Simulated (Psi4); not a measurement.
# O3 (ozone): TPSS/def2-TZVPP

Aim: the vertical singlet–triplet gap of O3 (ozone) at TPSS/def2-TZVPP, from 2 runs. 

The calculation is run with Psi4 1.11.

4 further runs of the same task are left out: 3 that didn't finish, 1 set aside as unsound or not needed.

**Measured values to compare with.**

NIST CCCBDB quotes, for the gas: dipole moment 0.53 D.

The runs below are set against these values where they give the same quantity.

## Step 1: The system as given

The species is O3 (3 atoms), meant as a singlet with charge 0. As SMILES, `O=[O+][O-]`. The shape is that of a PBE0-D4/def2-TZVP optimisation.

Bond lengths: O1–O2 1.238 Å, O2–O3 1.238 Å. Angles: O1–O2–O3 118.4°.

## Step 2: Energy and gradient at TPSS/def2-TZVPP

o3.py reads:

```python
import psi4

psi4.set_memory(1600000000)
psi4.set_num_threads(1)
psi4.core.set_output_file('output.dat', False)

molecule = psi4.geometry("""
0 1
O
O 1 1.237951
O 2 1.237944 1 118.38229
symmetry c1
""")

options = {'basis': 'def2-TZVPP', 'reference': 'rks', 'puream': True, 'e_convergence': 1e-09, 'd_convergence': 1e-08, 'scf_type': 'pk', 'dft_radial_points': 99, 'dft_spherical_points': 590}
psi4.set_options(options)

e, wfn = psi4.gradient('tpss', return_wfn=True)
psi4.oeprop(wfn, 'MULLIKEN_CHARGES', 'WIBERG_LOWDIN_INDICES', 'DIPOLE')
print('gradient / Eh bohr^-1')
print(e.np.round(6))
print(f'energy = {wfn.energy():.10f} Eh')
```

Run with:

```sh
$ python o3.py
```

output.dat:

```text
[...]
  Running in c1 symmetry.
[...]
  Nuclear repulsion =   70.641652559742099
[...]
  Multiplicity = 1
[...]
  Nalpha       = 12
  Nbeta        = 12
[...]
    Number of basis functions: 93
[...]
   @RKS iter   1:  -225.42440923503636   -1.57501e-02   7.08828e-03 DIIS/ADIIS
[...]
   @RKS iter  10:  -225.55918270668138   -2.34195e-11   7.76815e-09 DIIS
[...]
    Orbital Energies [Eh]
    ---------------------
    Doubly Occupied:
       1A    -19.173592     2A    -18.994422     3A    -18.994420
       4A     -1.309320     5A     -1.042950     6A     -0.716607
       7A     -0.565270     8A     -0.546095     9A     -0.545757
      10A     -0.334738    11A     -0.299571    12A     -0.287579
[...]
  @RKS Final Energy:  -225.55918270668138
   => Energetics <=
    Nuclear Repulsion Energy =             70.6416525597420986
    One-Electron Energy =                -449.2562689904234503
    Two-Electron Energy =                 178.6696098580146668
    DFT Exchange-Correlation Energy =     -25.6141761340147163
    Empirical Dispersion Energy =           0.0000000000000000
    VV10 Nonlocal Energy =                  0.0000000000000000
    Total Energy =                       -225.5591827066813835
[...]
  -Total Gradient:
     Atom            X                  Y                   Z
    ------   -----------------  -----------------  -----------------
       1        0.002292882863    -0.042680786442    -0.000000000000
       2        0.034172240823     0.020372513930     0.000000000000
       3       -0.036465166800     0.022308246620     0.000000000000
[...]
 Multipole Moments:
 ------------------------------------------------------------------------------------
     Multipole            Electronic (a.u.)      Nuclear  (a.u.)        Total (a.u.)
 ------------------------------------------------------------------------------------
 L = 1.  Multiply by 2.5417464519 to convert [e a0] to [Debye]
 Dipole X            :         -0.2202675            0.0000000           -0.2202675
 Dipole Y            :         -0.1313647            0.0000000           -0.1313647
 Dipole Z            :          0.0000000            0.0000000            0.0000000
 Magnitude           :                                                    0.2564653
[...]
  Mulliken Charges: (a.u.)
   Center  Symbol    Alpha    Beta     Spin     Total
       1     O     4.07261  4.07261  0.00000 -0.14521
       2     O     3.85479  3.85479  0.00000  0.29042
       3     O     4.07260  4.07260  0.00000 -0.14521
   Total alpha = 12.00000, Total beta = 12.00000, Total charge = -0.00000
  Wiberg Bond Indices using Orthogonal Lowdin Orbitals:
[...]
```

The script printed:

```text
gradient / Eh bohr^-1
[[ 0.002293 -0.042681 -0.      ]
 [ 0.034172  0.020373  0.      ]
 [-0.036465  0.022308  0.      ]]
energy = -225.5591827067 Eh
```

It took 38 s on 1 thread of Intel Xeon Platinum 8259CL at 2.50GHz (Skylake/Cascade Lake), shared host; peak memory 0.83 GiB.

## Step 3: The triplet

calc.in reads:

```
memory 1600 MB

molecule m {
  0 3
  O      0.848700    -0.535900     0.409500
  O     -0.228900    -0.317600    -0.159400
  O     -0.619800     0.853500    -0.250100
  symmetry c1
  no_reorient
  no_com
}

set {
  basis def2-TZVPP
  reference uks
  puream true
  e_convergence 1e-09
  d_convergence 1e-08
  scf_type pk
  dft_radial_points 99
  dft_spherical_points 590
  maxiter 200
}

e, wfn = gradient('tpss', return_wfn=True)
```

Run with:

```sh
$ psi4 -n 1 calc.in calc.out
```

calc.out:

```text
[...]
  Running in c1 symmetry.
[...]
  Nuclear repulsion =   70.641648328371062
[...]
  Multiplicity = 3
[...]
  Nalpha       = 13
  Nbeta        = 11
[...]
    Number of basis functions: 93
[...]
   @UKS iter   1:  -225.42242089107384   -1.37620e-02   5.52227e-03 ADIIS/DIIS
[...]
   @UKS iter  15:  -225.50523713371206   -3.97904e-12   4.29993e-09 DIIS
[...]
   @S^2 Observed:                2.006498055E+00
[...]
    Orbital Energies [Eh]
    ---------------------
    Alpha Occupied:
       1A    -19.141292     2A    -19.003698     3A    -19.003697
       4A     -1.310560     5A     -1.056811     6A     -0.738335
       7A     -0.570632     8A     -0.558386     9A     -0.557767
      10A     -0.351750    11A     -0.328573    12A     -0.327484
      13A     -0.227541
    Alpha Virtual:
      14A      0.051387    15A      0.130789    16A      0.265133
      17A      0.331685    18A      0.332466    19A      0.346364
      20A      0.404635    21A      0.405859    22A      0.436852
      23A      0.462547    24A      0.473981    25A      0.521603
[...]
  @UKS Final Energy:  -225.50523713371206
   => Energetics <=
    Nuclear Repulsion Energy =             70.6416483283710619
    One-Electron Energy =                -449.3351215157454703
    Two-Electron Energy =                 178.8524551088473800
    DFT Exchange-Correlation Energy =     -25.6642190551850256
    Empirical Dispersion Energy =           0.0000000000000000
    VV10 Nonlocal Energy =                  0.0000000000000000
    Total Energy =                       -225.5052371337120576
[...]
 Multipole Moments:
 ------------------------------------------------------------------------------------
     Multipole            Electronic (a.u.)      Nuclear  (a.u.)        Total (a.u.)
 ------------------------------------------------------------------------------------
 L = 1.  Multiply by 2.5417464519 to convert [e a0] to [Debye]
 Dipole X            :         -0.0971762            0.0000000           -0.0971762
 Dipole Y            :         -0.1348267            0.0000000           -0.1348267
 Dipole Z            :         -0.0676704            0.0000000           -0.0676704
 Magnitude           :                                                    0.1794457
[...]
  -Total Gradient:
     Atom            X                  Y                   Z
    ------   -----------------  -----------------  -----------------
       1       -0.080737325060     0.055422081517    -0.038485463848
       2        0.017967205625     0.024937600993     0.012512742171
       3        0.062770347311    -0.080359365911     0.025972880408
[...]
```

Run time: 71 s. Hardware: 1 thread of Intel Xeon Platinum 8259CL at 2.50GHz (Skylake/Cascade Lake), shared host; peak memory 0.84 GiB.

## Step 4: What came out

At TPSS/def2-TZVPP:

```
                                        quantity          value
                           singlet: total energy  -225.55918 Eh
                          singlet: dipole moment         0.65 D
                            singlet: HOMO energy       -7.83 eV
                            singlet: LUMO energy       -5.68 eV
                          singlet: HOMO–LUMO gap        2.14 eV
               singlet: largest force on an atom     2.198 eV/Å
                           triplet: total energy  -225.50524 Eh
                          triplet: dipole moment         0.46 D
     triplet: HOMO energy (highest over α and β)       -6.19 eV
                                   triplet: ⟨S²⟩          2.006
               triplet: largest force on an atom     5.411 eV/Å
vertical energy of the triplet above the singlet       1.468 eV
```

**Reading.** At this shape the triplet lies 1.47 eV (142 kJ/mol) above the singlet. The largest force (singlet) is 2.20 eV/Å: the shape isn't a stationary point for this species at this level. Mulliken charges (singlet) run from -0.15 on O1 to +0.29 on O2; they depend strongly on the basis. At TPSS/def2-TZVPP: The measured dipole moment is 0.53 D (NIST CCCBDB); the computed value is 0.12 D (23 %) too high.
